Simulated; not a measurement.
**CHB (triplet): B3LYP, BHLYP over a scan of the distance B1–C2, 6-31G**

Aim: run CHB (triplet) with these functionals over a scan of the distance B1–C2, and hold them against the top wave-function level at the same points.

The runs use an electronic-structure code, Gaussian basis; 6-31G, all electrons in the functionals.

To be run: B3LYP, BHLYP, at 1.180 Å; 1.315 Å; 1.449 Å; 1.592 Å; 1.729 Å; 2.027 Å; 2.344 Å; 2.711 Å; 3.260 Å; 3.955 Å; 4.951 Å.

18 further runs of the same task are left out: 15 that didn't finish, 3 set aside as unsound or not needed.

## Step 1: What is computed

The geometry derives from a PBE0/def2-TZVP stationary point (not a proven minimum). One bond is set to the value named and the two fragments are kept rigid.

3 atoms, charge 0, spin multiplicity 3.

Atoms are counted from 1 here; the program's logs count them from 0.

Bond lengths: B1–C2 1.449 Å, B1–H3 1.179 Å. Angles: C2–B1–H3 180.0°.

Coordinates:

```xyz
3
charge 0, multiplicity 3
B     0.0000    0.0000    0.0901
C     0.0000    0.0000   -1.3588
H     0.0000    0.0000    1.2688
```

No dispersion term is added. B3LYP takes the VWN-RPA correlation.

The geometry shown and the zero of energy belong to the point 1.449 Å. The yardstick, FCI, and other wave-function levels (R restricted, U unrestricted, valence and pair active spaces) come from earlier runs.

## Step 2: B3LYP, 1.180 Å

File in.yaml:

```yaml
crystal:
  periodic: [false, false, false]
  atoms:
    - {symbol: B, position_ang: [0.000000, 0.000000, 0.000429]}
    - {symbol: C, position_ang: [0.000000, 0.000000, -1.179571]}
    - {symbol: H, position_ang: [0.000000, 0.000000, 1.179141]}
basis:
  gaussian: {orbitals: 6-31G}
magnetization: {spin_polarized: true, initial_magnetization: 2}
hamiltonian: {xc: {name: B3LYP}}
```

Launch:

```console
$ dft run in.yaml --threads 1 --pin off --events-out ev --progress --plain --max-ram 2393MiB
```

The program printed:

```text
Functional definition: B3LYP
  name "B3LYP"
  cite "Stephens, Devlin, Chabalowski & Frisch, J. Phys. Chem. 98, 11623 (1994) doi:10.1021/j100096a001"
  cite "Becke, Phys. Rev. A 38, 3098 (1988) doi:10.1103/PhysRevA.38.3098"
  cite "Lee, Yang & Parr, Phys. Rev. B 37, 785 (1988) doi:10.1103/PhysRevB.37.785"
  cite "Vosko, Wilk & Nusair, Can. J. Phys. 58, 1200 (1980) doi:10.1139/p80-159"
  parameter a0 = 0.2
  parameter ax = 0.72
  parameter ac = 0.81
  exchange = (1 - a0 - ax)*slater_x + ax*b88_x + a0*exact_x
  correlation = (1 - ac)*vwn_rpa_c + ac*lyp_c
285 factors; integrals over basis functions are off by at most 1.9e-4 eV
mean field evaluation 1: about -1720.0372 eV, gradient 1.3e1 eV
mean field evaluation 2: about -1720.6095 eV, gradient 9.5e0 eV
mean field evaluation 4: about -1721.1867 eV, gradient 3.8e-1 eV
mean field evaluation 8: about -1721.1859 eV, gradient 6.7e-3 eV
mean field evaluation 16: about -1720.5328 eV, gradient 5.3e0 eV
mean field -1721.18586711 eV, -63.2524139548 hartree, gradient 3.0e-5 eV, S^2 2.007991; 1 other end points of the search recorded, 0 dependent functions left out
reference -1721.18601904 eV, -63.2524195381 hartree; 7, 5 occupied and 13, 15 virtual orbitals, 285 factors
Total energy: -1721.18601904 eV, -63.2524195381 hartree
```

Run time: 0.45 s. Hardware: 1 thread of Arm Neoverse V1, shared host.

From the report: ⟨S²⟩ of the determinant 2.008 (pure triplet: 2.00).

## Step 3: B3LYP, 1.315 Å

File in.yaml:

```yaml
crystal:
  periodic: [false, false, false]
  atoms:
    - {symbol: B, position_ang: [0.000000, 0.000000, 0.045429]}
    - {symbol: C, position_ang: [0.000000, 0.000000, -1.269571]}
    - {symbol: H, position_ang: [0.000000, 0.000000, 1.224141]}
basis:
  gaussian: {orbitals: 6-31G}
magnetization: {spin_polarized: true, initial_magnetization: 2}
hamiltonian: {xc: {name: B3LYP}}
```

Launched as before.

The program printed, cut to the lines that bear on the results:

```text
Functional definition: B3LYP
  name "B3LYP"
  cite "Stephens, Devlin, Chabalowski & Frisch, J. Phys. Chem. 98, 11623 (1994) doi:10.1021/j100096a001"
  cite "Becke, Phys. Rev. A 38, 3098 (1988) doi:10.1103/PhysRevA.38.3098"
  cite "Lee, Yang & Parr, Phys. Rev. B 37, 785 (1988) doi:10.1103/PhysRevB.37.785"
  cite "Vosko, Wilk & Nusair, Can. J. Phys. 58, 1200 (1980) doi:10.1139/p80-159"
[...]
285 factors; integrals over basis functions are off by at most 2.0e-4 eV
[...]
mean field -1722.52442774 eV, -63.3016051504 hartree, gradient 8.5e-7 eV, S^2 2.013806; 5 other end points of the search recorded, 0 dependent functions left out
reference -1722.52458366 eV, -63.3016108805 hartree; 7, 5 occupied and 13, 15 virtual orbitals, 285 factors
Total energy: -1722.52458366 eV, -63.3016108805 hartree
```

Run time: 2.2 s. Hardware: 1 thread of Arm Neoverse V1, shared host.

From the report: ⟨S²⟩ of the determinant 2.014 (pure triplet: 2.00).

## Step 4: B3LYP, 1.449 Å

File in.yaml:

```yaml
crystal:
  periodic: [false, false, false]
  atoms:
    - {symbol: B, position_ang: [0.000000, 0.000000, 0.090069]}
    - {symbol: C, position_ang: [0.000000, 0.000000, -1.358850]}
    - {symbol: H, position_ang: [0.000000, 0.000000, 1.268781]}
basis:
  gaussian: {orbitals: 6-31G}
magnetization: {spin_polarized: true, initial_magnetization: 2}
hamiltonian: {xc: {name: B3LYP}}
```

Same command.

The program printed, cut to the lines that bear on the results:

```text
Functional definition: B3LYP
  name "B3LYP"
  cite "Stephens, Devlin, Chabalowski & Frisch, J. Phys. Chem. 98, 11623 (1994) doi:10.1021/j100096a001"
  cite "Becke, Phys. Rev. A 38, 3098 (1988) doi:10.1103/PhysRevA.38.3098"
  cite "Lee, Yang & Parr, Phys. Rev. B 37, 785 (1988) doi:10.1103/PhysRevB.37.785"
  cite "Vosko, Wilk & Nusair, Can. J. Phys. 58, 1200 (1980) doi:10.1139/p80-159"
[...]
285 factors; integrals over basis functions are off by at most 2.2e-4 eV
[...]
mean field -1722.84503015 eV, -63.3133870718 hartree, gradient 7.6e-7 eV, S^2 2.003885; 1 other end points of the search recorded, 0 dependent functions left out
reference -1722.84519999 eV, -63.3133933133 hartree; 7, 5 occupied and 13, 15 virtual orbitals, 285 factors
Total energy: -1722.84519999 eV, -63.3133933133 hartree
```

Wall time 0.51 s (1 thread of Arm Neoverse V1, shared host).

From the report: ⟨S²⟩ of the determinant 2.004 (pure triplet: 2.00).

## Step 5: B3LYP, 1.592 Å

File in.yaml:

```yaml
crystal:
  periodic: [false, false, false]
  atoms:
    - {symbol: B, position_ang: [0.000000, 0.000000, 0.137763]}
    - {symbol: C, position_ang: [0.000000, 0.000000, -1.454237]}
    - {symbol: H, position_ang: [0.000000, 0.000000, 1.316475]}
basis:
  gaussian: {orbitals: 6-31G}
magnetization: {spin_polarized: true, initial_magnetization: 2}
hamiltonian: {xc: {name: B3LYP}}
```

The command is unchanged.

The program printed, cut to the lines that bear on the results:

```text
Functional definition: B3LYP
  name "B3LYP"
  cite "Stephens, Devlin, Chabalowski & Frisch, J. Phys. Chem. 98, 11623 (1994) doi:10.1021/j100096a001"
  cite "Becke, Phys. Rev. A 38, 3098 (1988) doi:10.1103/PhysRevA.38.3098"
  cite "Lee, Yang & Parr, Phys. Rev. B 37, 785 (1988) doi:10.1103/PhysRevB.37.785"
  cite "Vosko, Wilk & Nusair, Can. J. Phys. 58, 1200 (1980) doi:10.1139/p80-159"
[...]
285 factors; integrals over basis functions are off by at most 2.3e-4 eV
[...]
mean field -1722.64814457 eV, -63.3061516600 hartree, gradient 1.7e-5 eV, S^2 2.004005; 1 other end points of the search recorded, 0 dependent functions left out
reference -1722.64831735 eV, -63.3061580097 hartree; 7, 5 occupied and 13, 15 virtual orbitals, 285 factors
Total energy: -1722.64831735 eV, -63.3061580097 hartree
```

Run time: 0.45 s. Hardware: 1 thread of Arm Neoverse V1, shared host.

From the report: ⟨S²⟩ of the determinant 2.004 (pure triplet: 2.00).

From 1.449 Å: +4.5 kcal/mol.

## Step 6: B3LYP, 1.729 Å

File in.yaml:

```yaml
crystal:
  periodic: [false, false, false]
  atoms:
    - {symbol: B, position_ang: [0.000000, 0.000000, 0.183429]}
    - {symbol: C, position_ang: [0.000000, 0.000000, -1.545571]}
    - {symbol: H, position_ang: [0.000000, 0.000000, 1.362141]}
basis:
  gaussian: {orbitals: 6-31G}
magnetization: {spin_polarized: true, initial_magnetization: 2}
hamiltonian: {xc: {name: B3LYP}}
```

Same command.

The program printed, cut to the lines that bear on the results:

```text
Functional definition: B3LYP
  name "B3LYP"
  cite "Stephens, Devlin, Chabalowski & Frisch, J. Phys. Chem. 98, 11623 (1994) doi:10.1021/j100096a001"
  cite "Becke, Phys. Rev. A 38, 3098 (1988) doi:10.1103/PhysRevA.38.3098"
  cite "Lee, Yang & Parr, Phys. Rev. B 37, 785 (1988) doi:10.1103/PhysRevB.37.785"
  cite "Vosko, Wilk & Nusair, Can. J. Phys. 58, 1200 (1980) doi:10.1139/p80-159"
[...]
285 factors; integrals over basis functions are off by at most 2.4e-4 eV
[...]
mean field -1722.08710983 eV, -63.2855340137 hartree, gradient 4.8e-5 eV, S^2 2.003957; 1 other end points of the search recorded, 0 dependent functions left out
reference -1722.08728504 eV, -63.2855404526 hartree; 7, 5 occupied and 13, 15 virtual orbitals, 285 factors
Total energy: -1722.08728504 eV, -63.2855404526 hartree
```

Wall time 0.45 s (1 thread of Arm Neoverse V1, shared host).

From the report: ⟨S²⟩ of the determinant 2.004 (pure triplet: 2.00).

From 1.449 Å: +17.5 kcal/mol.

## Step 7: B3LYP, 2.027 Å

File in.yaml:

```yaml
crystal:
  periodic: [false, false, false]
  atoms:
    - {symbol: B, position_ang: [0.000000, 0.000000, 0.282763]}
    - {symbol: C, position_ang: [0.000000, 0.000000, -1.744237]}
    - {symbol: H, position_ang: [0.000000, 0.000000, 1.461475]}
basis:
  gaussian: {orbitals: 6-31G}
magnetization: {spin_polarized: true, initial_magnetization: 2}
hamiltonian: {xc: {name: B3LYP}}
```

Launched as before.

The program printed, cut to the lines that bear on the results:

```text
Functional definition: B3LYP
  name "B3LYP"
  cite "Stephens, Devlin, Chabalowski & Frisch, J. Phys. Chem. 98, 11623 (1994) doi:10.1021/j100096a001"
  cite "Becke, Phys. Rev. A 38, 3098 (1988) doi:10.1103/PhysRevA.38.3098"
  cite "Lee, Yang & Parr, Phys. Rev. B 37, 785 (1988) doi:10.1103/PhysRevB.37.785"
  cite "Vosko, Wilk & Nusair, Can. J. Phys. 58, 1200 (1980) doi:10.1139/p80-159"
[...]
285 factors; integrals over basis functions are off by at most 2.5e-4 eV
[...]
mean field -1720.57961214 eV, -63.2301344954 hartree, gradient 2.8e-5 eV, S^2 2.002896; 1 other end points of the search recorded, 0 dependent functions left out
reference -1720.57979202 eV, -63.2301411057 hartree; 7, 5 occupied and 13, 15 virtual orbitals, 285 factors
Total energy: -1720.57979202 eV, -63.2301411057 hartree
```

Run time: 0.42 s. Hardware: 1 thread of Arm Neoverse V1, shared host.

From the report: ⟨S²⟩ of the determinant 2.003 (pure triplet: 2.00).

From 1.449 Å: +52.2 kcal/mol.

## Step 8: B3LYP, 2.344 Å

File in.yaml:

```yaml
crystal:
  periodic: [false, false, false]
  atoms:
    - {symbol: B, position_ang: [0.000000, 0.000000, 0.388429]}
    - {symbol: C, position_ang: [0.000000, 0.000000, -1.955571]}
    - {symbol: H, position_ang: [0.000000, 0.000000, 1.567141]}
basis:
  gaussian: {orbitals: 6-31G}
magnetization: {spin_polarized: true, initial_magnetization: 2}
hamiltonian: {xc: {name: B3LYP}}
```

Launched as before.

The program printed, cut to the lines that bear on the results:

```text
Functional definition: B3LYP
  name "B3LYP"
  cite "Stephens, Devlin, Chabalowski & Frisch, J. Phys. Chem. 98, 11623 (1994) doi:10.1021/j100096a001"
  cite "Becke, Phys. Rev. A 38, 3098 (1988) doi:10.1103/PhysRevA.38.3098"
  cite "Lee, Yang & Parr, Phys. Rev. B 37, 785 (1988) doi:10.1103/PhysRevB.37.785"
  cite "Vosko, Wilk & Nusair, Can. J. Phys. 58, 1200 (1980) doi:10.1139/p80-159"
[...]
285 factors; integrals over basis functions are off by at most 2.5e-4 eV
[...]
mean field -1719.28819833 eV, -63.1826759132 hartree, gradient 9.0e-6 eV, S^2 2.005625; 2 other end points of the search recorded, 0 dependent functions left out
reference -1719.28838158 eV, -63.1826826477 hartree; 7, 5 occupied and 13, 15 virtual orbitals, 285 factors
Total energy: -1719.28838158 eV, -63.1826826477 hartree
```

Wall time 0.5 s (1 thread of Arm Neoverse V1, shared host).

From the report: ⟨S²⟩ of the determinant 2.006 (pure triplet: 2.00).

From 1.449 Å: +82.0 kcal/mol.

## Step 9: B3LYP, 2.711 Å

File in.yaml:

```yaml
crystal:
  periodic: [false, false, false]
  atoms:
    - {symbol: B, position_ang: [0.000000, 0.000000, 0.510763]}
    - {symbol: C, position_ang: [0.000000, 0.000000, -2.200237]}
    - {symbol: H, position_ang: [0.000000, 0.000000, 1.689475]}
basis:
  gaussian: {orbitals: 6-31G}
magnetization: {spin_polarized: true, initial_magnetization: 2}
hamiltonian: {xc: {name: B3LYP}}
```

Same command.

The program printed, cut to the lines that bear on the results:

```text
Functional definition: B3LYP
  name "B3LYP"
  cite "Stephens, Devlin, Chabalowski & Frisch, J. Phys. Chem. 98, 11623 (1994) doi:10.1021/j100096a001"
  cite "Becke, Phys. Rev. A 38, 3098 (1988) doi:10.1103/PhysRevA.38.3098"
  cite "Lee, Yang & Parr, Phys. Rev. B 37, 785 (1988) doi:10.1103/PhysRevB.37.785"
  cite "Vosko, Wilk & Nusair, Can. J. Phys. 58, 1200 (1980) doi:10.1139/p80-159"
[...]
285 factors; integrals over basis functions are off by at most 2.6e-4 eV
[...]
mean field -1718.46179585 eV, -63.1523061823 hartree, gradient 7.6e-6 eV, S^2 2.008514; 4 other end points of the search recorded, 0 dependent functions left out
reference -1718.46198729 eV, -63.1523132176 hartree; 7, 5 occupied and 13, 15 virtual orbitals, 285 factors
Total energy: -1718.46198729 eV, -63.1523132176 hartree
```

Run time: 0.57 s. Hardware: 1 thread of Arm Neoverse V1, shared host.

From the report: ⟨S²⟩ of the determinant 2.009 (pure triplet: 2.00).

From 1.449 Å: +101.1 kcal/mol.

## Step 10: B3LYP, 3.260 Å

File in.yaml:

```yaml
crystal:
  periodic: [false, false, false]
  atoms:
    - {symbol: B, position_ang: [0.000000, 0.000000, -0.693763]}
    - {symbol: C, position_ang: [0.000000, 0.000000, 2.566237]}
    - {symbol: H, position_ang: [0.000000, 0.000000, -1.872475]}
basis:
  gaussian: {orbitals: 6-31G}
magnetization: {spin_polarized: true, initial_magnetization: 2}
hamiltonian: {xc: {name: B3LYP}}
```

The command is unchanged.

The program printed, cut to the lines that bear on the results:

```text
Functional definition: B3LYP
  name "B3LYP"
  cite "Stephens, Devlin, Chabalowski & Frisch, J. Phys. Chem. 98, 11623 (1994) doi:10.1021/j100096a001"
  cite "Becke, Phys. Rev. A 38, 3098 (1988) doi:10.1103/PhysRevA.38.3098"
  cite "Lee, Yang & Parr, Phys. Rev. B 37, 785 (1988) doi:10.1103/PhysRevB.37.785"
  cite "Vosko, Wilk & Nusair, Can. J. Phys. 58, 1200 (1980) doi:10.1139/p80-159"
[...]
285 factors; integrals over basis functions are off by at most 2.6e-4 eV
[...]
mean field -1717.98380530 eV, -63.1347403536 hartree, gradient 6.2e-6 eV, S^2 2.039370; 7 other end points of the search recorded, 0 dependent functions left out
reference -1717.98400029 eV, -63.1347475191 hartree; 7, 5 occupied and 13, 15 virtual orbitals, 285 factors
Total energy: -1717.98400029 eV, -63.1347475191 hartree
```

Wall time 1.3 s (1 thread of Arm Neoverse V1, shared host).

From the report: ⟨S²⟩ of the determinant 2.039 (pure triplet: 2.00).

From 1.449 Å: +112.1 kcal/mol.

## Step 11: B3LYP, 3.955 Å

File in.yaml:

```yaml
crystal:
  periodic: [false, false, false]
  atoms:
    - {symbol: B, position_ang: [0.000000, 0.000000, 0.925429]}
    - {symbol: C, position_ang: [0.000000, 0.000000, -3.029571]}
    - {symbol: H, position_ang: [0.000000, 0.000000, 2.104141]}
basis:
  gaussian: {orbitals: 6-31G}
magnetization: {spin_polarized: true, initial_magnetization: 2}
hamiltonian: {xc: {name: B3LYP}}
```

Launched as before.

The program printed, cut to the lines that bear on the results:

```text
Functional definition: B3LYP
  name "B3LYP"
  cite "Stephens, Devlin, Chabalowski & Frisch, J. Phys. Chem. 98, 11623 (1994) doi:10.1021/j100096a001"
  cite "Becke, Phys. Rev. A 38, 3098 (1988) doi:10.1103/PhysRevA.38.3098"
  cite "Lee, Yang & Parr, Phys. Rev. B 37, 785 (1988) doi:10.1103/PhysRevB.37.785"
  cite "Vosko, Wilk & Nusair, Can. J. Phys. 58, 1200 (1980) doi:10.1139/p80-159"
[...]
285 factors; integrals over basis functions are off by at most 2.6e-4 eV
[...]
mean field -1717.77474095 eV, -63.1270573802 hartree, gradient 6.1e-6 eV, S^2 2.112724; 7 other end points of the search recorded, 0 dependent functions left out
reference -1717.77495215 eV, -63.1270651420 hartree; 7, 5 occupied and 13, 15 virtual orbitals, 285 factors
Total energy: -1717.77495215 eV, -63.1270651420 hartree
```

It took 1.3 s on 1 thread of Arm Neoverse V1, shared host.

From the report: ⟨S²⟩ of the determinant 2.113 (pure triplet: 2.00).

From 1.449 Å: +116.9 kcal/mol.

## Step 12: B3LYP, 4.951 Å

File in.yaml:

```yaml
crystal:
  periodic: [false, false, false]
  atoms:
    - {symbol: B, position_ang: [0.000000, 0.000000, 1.257429]}
    - {symbol: C, position_ang: [0.000000, 0.000000, -3.693571]}
    - {symbol: H, position_ang: [0.000000, 0.000000, 2.436141]}
basis:
  gaussian: {orbitals: 6-31G}
magnetization: {spin_polarized: true, initial_magnetization: 2}
hamiltonian: {xc: {name: B3LYP}}
```

The command is unchanged.

The program printed, cut to the lines that bear on the results:

```text
Functional definition: B3LYP
  name "B3LYP"
  cite "Stephens, Devlin, Chabalowski & Frisch, J. Phys. Chem. 98, 11623 (1994) doi:10.1021/j100096a001"
  cite "Becke, Phys. Rev. A 38, 3098 (1988) doi:10.1103/PhysRevA.38.3098"
  cite "Lee, Yang & Parr, Phys. Rev. B 37, 785 (1988) doi:10.1103/PhysRevB.37.785"
  cite "Vosko, Wilk & Nusair, Can. J. Phys. 58, 1200 (1980) doi:10.1139/p80-159"
[...]
285 factors; integrals over basis functions are off by at most 2.6e-4 eV
[...]
mean field -1717.70097311 eV, -63.1243464622 hartree, gradient 8.8e-6 eV, S^2 2.147677; 10 other end points of the search recorded, 0 dependent functions left out
reference -1717.70120699 eV, -63.1243550574 hartree; 7, 5 occupied and 13, 15 virtual orbitals, 285 factors
Total energy: -1717.70120699 eV, -63.1243550574 hartree
```

Wall time 1.9 s (1 thread of Arm Neoverse V1, shared host).

From the report: ⟨S²⟩ of the determinant 2.148 (pure triplet: 2.00).

From 1.449 Å: +118.6 kcal/mol.

## Step 13: BHLYP, 1.180 Å

File in.yaml:

```yaml
crystal:
  periodic: [false, false, false]
  atoms:
    - {symbol: B, position_ang: [0.000000, 0.000000, 0.000429]}
    - {symbol: C, position_ang: [0.000000, 0.000000, -1.179571]}
    - {symbol: H, position_ang: [0.000000, 0.000000, 1.179141]}
basis:
  gaussian: {orbitals: 6-31G}
magnetization: {spin_polarized: true, initial_magnetization: 2}
hamiltonian: {xc: {name: BHLYP}}
```

Same command.

The program printed:

```text
Functional definition: BHLYP
  name "BHLYP"
  cite "Becke, J. Chem. Phys. 98, 1372 (1993) doi:10.1063/1.464304"
  cite "Becke, Phys. Rev. A 38, 3098 (1988) doi:10.1103/PhysRevA.38.3098"
  cite "Lee, Yang & Parr, Phys. Rev. B 37, 785 (1988) doi:10.1103/PhysRevB.37.785"
  parameter a = 0.5
  exchange = (1 - a)*b88_x + a*exact_x
  correlation = lyp_c
285 factors; integrals over basis functions are off by at most 1.9e-4 eV
mean field evaluation 1: about -1719.4979 eV, gradient 9.6e0 eV
mean field evaluation 2: about -1720.0524 eV, gradient 4.7e0 eV
mean field evaluation 4: about -1720.2069 eV, gradient 5.0e-1 eV
mean field evaluation 8: about -1720.2134 eV, gradient 1.7e-2 eV
mean field evaluation 16: about -1720.0628 eV, gradient 1.7e0 eV
mean field -1720.21340773 eV, -63.2166767317 hartree, gradient 1.4e-5 eV, S^2 2.012436; 1 other end points of the search recorded, 0 dependent functions left out
reference -1720.21351137 eV, -63.2166805402 hartree; 7, 5 occupied and 13, 15 virtual orbitals, 285 factors
Total energy: -1720.21351137 eV, -63.2166805402 hartree
```

It took 0.48 s on 1 thread of Arm Neoverse V1, shared host.

From the report: ⟨S²⟩ of the determinant 2.012 (pure triplet: 2.00).

## Step 14: BHLYP, 1.315 Å

File in.yaml:

```yaml
crystal:
  periodic: [false, false, false]
  atoms:
    - {symbol: B, position_ang: [0.000000, 0.000000, 0.045429]}
    - {symbol: C, position_ang: [0.000000, 0.000000, -1.269571]}
    - {symbol: H, position_ang: [0.000000, 0.000000, 1.224141]}
basis:
  gaussian: {orbitals: 6-31G}
magnetization: {spin_polarized: true, initial_magnetization: 2}
hamiltonian: {xc: {name: BHLYP}}
```

Launched as before.

The program printed:

```text
Functional definition: BHLYP
  name "BHLYP"
  cite "Becke, J. Chem. Phys. 98, 1372 (1993) doi:10.1063/1.464304"
  cite "Becke, Phys. Rev. A 38, 3098 (1988) doi:10.1103/PhysRevA.38.3098"
  cite "Lee, Yang & Parr, Phys. Rev. B 37, 785 (1988) doi:10.1103/PhysRevB.37.785"
  parameter a = 0.5
  exchange = (1 - a)*b88_x + a*exact_x
  correlation = lyp_c
285 factors; integrals over basis functions are off by at most 2.0e-4 eV
mean field evaluation 1: about -1720.2851 eV, gradient 1.2e1 eV
mean field evaluation 2: about -1720.7197 eV, gradient 9.6e0 eV
mean field evaluation 4: about -1721.2479 eV, gradient 3.3e-1 eV
mean field evaluation 8: about -1721.2505 eV, gradient 4.2e-3 eV
mean field evaluation 16: about -1721.2710 eV, gradient 7.0e-1 eV
mean field evaluation 32: about -1721.4783 eV, gradient 1.5e-5 eV
mean field -1721.47833194 eV, -63.2631618388 hartree, gradient 1.3e-5 eV, S^2 2.025676; 4 other end points of the search recorded, 0 dependent functions left out
reference -1721.47843837 eV, -63.2631657500 hartree; 7, 5 occupied and 13, 15 virtual orbitals, 285 factors
Total energy: -1721.47843837 eV, -63.2631657500 hartree
```

It took 1.1 s on 1 thread of Arm Neoverse V1, shared host.

From the report: ⟨S²⟩ of the determinant 2.026 (pure triplet: 2.00).

## Step 15: BHLYP, 1.449 Å

File in.yaml:

```yaml
crystal:
  periodic: [false, false, false]
  atoms:
    - {symbol: B, position_ang: [0.000000, 0.000000, 0.090069]}
    - {symbol: C, position_ang: [0.000000, 0.000000, -1.358850]}
    - {symbol: H, position_ang: [0.000000, 0.000000, 1.268781]}
basis:
  gaussian: {orbitals: 6-31G}
magnetization: {spin_polarized: true, initial_magnetization: 2}
hamiltonian: {xc: {name: BHLYP}}
```

Same command.

The program printed:

```text
Functional definition: BHLYP
  name "BHLYP"
  cite "Becke, J. Chem. Phys. 98, 1372 (1993) doi:10.1063/1.464304"
  cite "Becke, Phys. Rev. A 38, 3098 (1988) doi:10.1103/PhysRevA.38.3098"
  cite "Lee, Yang & Parr, Phys. Rev. B 37, 785 (1988) doi:10.1103/PhysRevB.37.785"
  parameter a = 0.5
  exchange = (1 - a)*b88_x + a*exact_x
  correlation = lyp_c
285 factors; integrals over basis functions are off by at most 2.2e-4 eV
mean field evaluation 1: about -1720.8611 eV, gradient 1.1e1 eV
mean field evaluation 2: about -1721.0345 eV, gradient 1.1e1 eV
mean field evaluation 4: about -1721.7594 eV, gradient 3.8e-1 eV
mean field evaluation 8: about -1721.7613 eV, gradient 3.5e-3 eV
mean field evaluation 16: about -1721.7613 eV, gradient 1.1e-5 eV
mean field -1721.76125236 eV, -63.2735589725 hartree, gradient 1.1e-5 eV, S^2 2.004131; 1 other end points of the search recorded, 0 dependent functions left out
reference -1721.76136857 eV, -63.2735632431 hartree; 7, 5 occupied and 13, 15 virtual orbitals, 285 factors
Total energy: -1721.76136857 eV, -63.2735632431 hartree
```

Run time: 0.45 s. Hardware: 1 thread of Arm Neoverse V1, shared host.

From the report: ⟨S²⟩ of the determinant 2.004 (pure triplet: 2.00).

(Part 1 of 2 ends here.)
